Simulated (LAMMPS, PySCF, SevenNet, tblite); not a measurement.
# Cubic BN, cohesive energy

Reference value: 6.76 eV/atom (measured, static lattice: zero-point vibration energy added; as tabulated in Mejia-Rodriguez and Trickey (2018), arXiv:1807.09216).

```
level (code)                  value (eV/atom)  cell (Å³/atom)  error (eV/atom)
----------------------------  ---------------  --------------  ---------------
ExTeP BN.extep (LAMMPS)                  6.74            5.63            -0.02
Tersoff BNC.tersoff (LAMMPS)             7.78            5.33            +1.02
GFN2-xTB (tblite)                        9.37            6.04            +2.61
SevenNet-0                               7.02            5.93            +0.26
SevenNet-l3i5                            6.78            5.92            +0.02
PBE (PySCF)                       6.92 ± 0.05            5.96            +0.16
Hartree–Fock (PySCF)              4.82 ± 0.09            5.81            -1.94
MP2 (PySCF)                        7.29 ± 0.1            5.81            +0.53
CCSD (PySCF)                       6.80 ± 0.1            5.81            +0.04
CCSD(T) (PySCF)                    6.94 ± 0.1            5.85            +0.18
```

Leaving aside Tersoff BNC.tersoff (doubt noted below), GFN2-xTB (doubt noted below), SevenNet-0 (doubt noted below), SevenNet-l3i5 (doubt noted below): Once the reference is moved by up to 0.04 eV/atom (a margin picked here for doubts on the reference and the settings) and values within 0.03 eV/atom count as equal, the nearest can be ExTeP BN.extep (-0.02 eV/atom) or CCSD (+0.04 eV/atom). That takes the computed values as printed: the bars of CCSD, CCSD(T) and PBE overlap, so the order of these three is open. Of the levels kept, Hartree–Fock (-1.94 eV/atom) misses by most. Within 0.3 eV/atom: ExTeP BN.extep, PBE, CCSD, CCSD(T).

A ± on a computed value is a rough bar: the spread of its extrapolation, a floor set from checks against published values, or a statistical error. Tersoff BNC.tersoff: the potential file covers more elements than this solid holds. GFN2-xTB: the free atoms are run in the same model without spin. GFN2-xTB: the method was fitted mainly to molecules. GFN2-xTB: the run uses a supercell at the zone centre in place of a k mesh. SevenNet-0, SevenNet-l3i5: free atoms can lie outside what these potentials were trained on. Each level is taken at its own relaxed cell.

Empirical potentials (ExTeP BN.extep, Tersoff BNC.tersoff) are fitted to chosen data: where that held the value shown, agreement is built in, and what lay outside the fit can be far off. Machine-learned potentials (SevenNet-0, SevenNet-l3i5) are trained on DFT data: a solid inside that data is no test of them.

Differences are worked out from the printed values.
